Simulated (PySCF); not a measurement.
# PBE/cc-pVTZ run of SiS (SMILES [Si-]#[S+])

Aim: the vertical ionisation energy of SiS at PBE/cc-pVTZ, from 2 runs. Input form: a Python script.

The calculation is run with PySCF 2.14.0.

6 further runs of the same task are left out: 6 set aside as unsound or not needed.

**What was measured.**

From NIST CCCBDB, for the gas: dipole moment 1.73 D.

The results are compared with them further down.

**1. The structure to begin with**

SiS has 2 atoms, charge 0, and is taken as a singlet. SMILES: `[Si-]#[S+]`. Geometry: the measured bond length.

Bond lengths: Si1–S2 1.929 Å.

**2. A single-point energy at PBE/cc-pVTZ**

job.py

```python
# silylene, thioxo-
from pyscf import gto, dft

system = gto.M(
    atom='Si 0.000000 0.000000 0.000000; S 0.000000 0.000000 1.929321',
    charge=0,
    basis='cc-pvtz',
    max_memory=1860,
    verbose=4,
    spin=0,
)

mf = dft.RKS(system)
mf.xc = 'pbe'
mf.grids.level = 5
mf.conv_tol = 1e-10
mf.kernel()
if not mf.converged:
    mf = mf.newton().run(mf.mo_coeff, mf.mo_occ)

e_tot = mf.e_tot
print('Final energy', e_tot)
```

The run is started by

```bash
$ OMP_NUM_THREADS=1 python job.py
```

The program printed:

```text
PySCF version 2.14.0

[INPUT] num. atoms = 2
[INPUT] num. electrons = 30
[INPUT] charge = 0
[INPUT] spin (= nelec alpha-beta = 2S) = 0
[INPUT] symmetry False subgroup None
[INPUT] Mole.unit = angstrom
[INPUT] Symbol           X                Y                Z      unit          X                Y                Z       unit  Magmom
[INPUT]  1 Si     0.000000000000   0.000000000000   0.000000000000 AA    0.000000000000   0.000000000000   0.000000000000 Bohr   0.0
[INPUT]  2 S      0.000000000000   0.000000000000   1.929321000000 AA    0.000000000000   0.000000000000   3.645888296372 Bohr   0.0

nuclear repulsion = 61.4390737705545
number of shells = 18
number of NR pGTOs = 118
number of NR cGTOs = 68
basis = cc-pvtz
ecp = {}

******** <class 'pyscf.dft.rks.RKS'> ********
method = RKS
initial guess = minao
damping factor = 0
level_shift factor = 0
DIIS = <class 'pyscf.scf.diis.CDIIS'>
diis_start_cycle = 1
diis_space = 8
diis_damp = 0
SCF conv_tol = 1e-10
SCF conv_tol_grad = None
SCF max_cycles = 50
direct_scf = True
direct_scf_tol = 1e-13
XC library pyscf.dft.libxc version 7.0.0
    S. Lehtola, C. Steigemann, M. J.T. Oliveira, and M. A.L. Marques.,  SoftwareX 7, 1–5 (2018)
XC functionals = pbe
    J. P. Perdew, K. Burke, and M. Ernzerhof.,  Phys. Rev. Lett. 77, 3865 (1996)
    J. P. Perdew, K. Burke, and M. Ernzerhof.,  Phys. Rev. Lett. 78, 1396 (1997)
    J. P. Perdew, K. Burke, and M. Ernzerhof.,  Phys. Rev. Lett. 77, 3865 (1996)
    J. P. Perdew, K. Burke, and M. Ernzerhof.,  Phys. Rev. Lett. 78, 1396 (1997)
radial grids:
    Treutler-Ahlrichs [JCP 102, 346 (1995); DOI:10.1063/1.469408] (M4) radial grids

becke partition: Becke, JCP 88, 2547 (1988); DOI:10.1063/1.454033
pruning grids: <function nwchem_prune>
grids dens level: 5
symmetrized grids: False
atomic radii adjust function: <function treutler_atomic_radii_adjust>
small_rho_cutoff = 0
Set gradient conv threshold to 1e-05
Initial guess from minao.
tot grids = 86600
init E= -687.495334209095
  HOMO = -0.267784293254415  LUMO = -0.114371858025018  gap/eV = 4.17456
cycle= 1 E= -687.342540103794  delta_E= 0.153  |g|= 0.41  |ddm|= 1.31
  HOMO = -0.21161566341798  LUMO = -0.0862317005343455  gap/eV = 3.41187
cycle= 2 E= -686.273627438423  delta_E= 1.07  |g|= 1.63  |ddm|= 1.53
  HOMO = -0.240018654069588  LUMO = -0.101566647050636  gap/eV = 3.76747
cycle= 3 E= -687.402162827793  delta_E= -1.13  |g|= 0.0961  |ddm|= 1.29
  HOMO = -0.258005314296945  LUMO = -0.117737131783844  gap/eV = 3.81689
cycle= 4 E= -687.402929069729  delta_E= -0.000766  |g|= 0.0905  |ddm|= 0.171
  HOMO = -0.254574808496541  LUMO = -0.114188511397418  gap/eV = 3.82011
cycle= 5 E= -687.405885398838  delta_E= -0.00296  |g|= 0.0165  |ddm|= 0.0589
  HOMO = -0.253866884511313  LUMO = -0.113596795379581  gap/eV = 3.81694
cycle= 6 E= -687.406009455189  delta_E= -0.000124  |g|= 0.0036  |ddm|= 0.0153
  HOMO = -0.253808695019871  LUMO = -0.113454234922533  gap/eV = 3.81924
cycle= 7 E= -687.406014526712  delta_E= -5.07e-06  |g|= 0.0004  |ddm|= 0.00274
  HOMO = -0.253818767101911  LUMO = -0.113458829680654  gap/eV = 3.81939
cycle= 8 E= -687.406014588528  delta_E= -6.18e-08  |g|= 3.8e-05  |ddm|= 0.000308
  HOMO = -0.253812131573357  LUMO = -0.113452940045972  gap/eV = 3.81937
cycle= 9 E= -687.406014588922  delta_E= -3.95e-10  |g|= 1.17e-05  |ddm|= 4.44e-05
  HOMO = -0.253812852530858  LUMO = -0.113453154561571  gap/eV = 3.81938
cycle= 10 E= -687.40601458897  delta_E= -4.76e-11  |g|= 1.15e-06  |ddm|= 9.59e-06
  HOMO = -0.253812896560793  LUMO = -0.11345326975897  gap/eV = 3.81938
Extra cycle  E= -687.406014588962  delta_E= 7.84e-12  |g|= 3.7e-06  |ddm|= 3.8e-06
converged SCF energy = -687.406014588962
Final energy -687.4060145889621
```

Run time: 4.2 s. Hardware: 1 thread of Arm Neoverse V2, shared host; peak memory 0.32 GiB.

**3. The doublet cation at the same level**

calc.py

```python
from pyscf import gto, dft

mol = gto.Mole()
mol.atom = '''
Si     0.000000     0.000000     0.000000
S      0.000000     0.000000     1.929321
'''
mol.basis = 'cc-pvtz'
mol.charge = 1
mol.verbose = 3
mol.spin = 1
mol.max_memory = 1860
mol.build()

myscf = dft.UKS(mol, xc='pbe')
myscf.grids.level = 5
myscf.conv_tol = 1e-10
myscf.kernel()
if not myscf.converged:
    myscf = myscf.newton().run(myscf.mo_coeff, myscf.mo_occ)

etot = myscf.e_tot
print('Final energy', etot)
```

The run is started by

```bash
$ OMP_NUM_THREADS=1 python calc.py
```

The program printed:

```text
converged SCF energy = -687.028150162544  <S^2> = 0.75597038  2S+1 = 2.0059615
Final energy -687.028150162544
```

Run time: 7.5 s. Hardware: 1 thread of Arm Neoverse V2, shared host; peak memory 0.32 GiB.

**4. What came out**

At PBE/cc-pVTZ:

```
                                          quantity          value
                         singlet SiS: total energy  -687.40601 Eh
                        singlet SiS: dipole moment         1.49 D
                          singlet SiS: HOMO energy       -6.91 eV
                          singlet SiS: LUMO energy       -3.09 eV
                        singlet SiS: HOMO–LUMO gap        3.82 eV
                      doublet cation: total energy  -687.02815 Eh
doublet cation: HOMO energy (highest over α and β)      -14.12 eV
 doublet cation: LUMO energy (lowest over α and β)      -13.64 eV
                              doublet cation: ⟨S²⟩          0.756
vertical ionisation energy (to the doublet cation)      10.282 eV
```

Removing an electron at fixed nuclei costs 10.28 eV (237 kcal/mol). −ε(HOMO) before ionisation, 6.91 eV, is 3.38 eV below this ionisation energy. At PBE/cc-pVTZ: Experiment gives 1.73 D for the dipole moment (NIST CCCBDB), so the computed value is 0.24 D (14 %) too low.
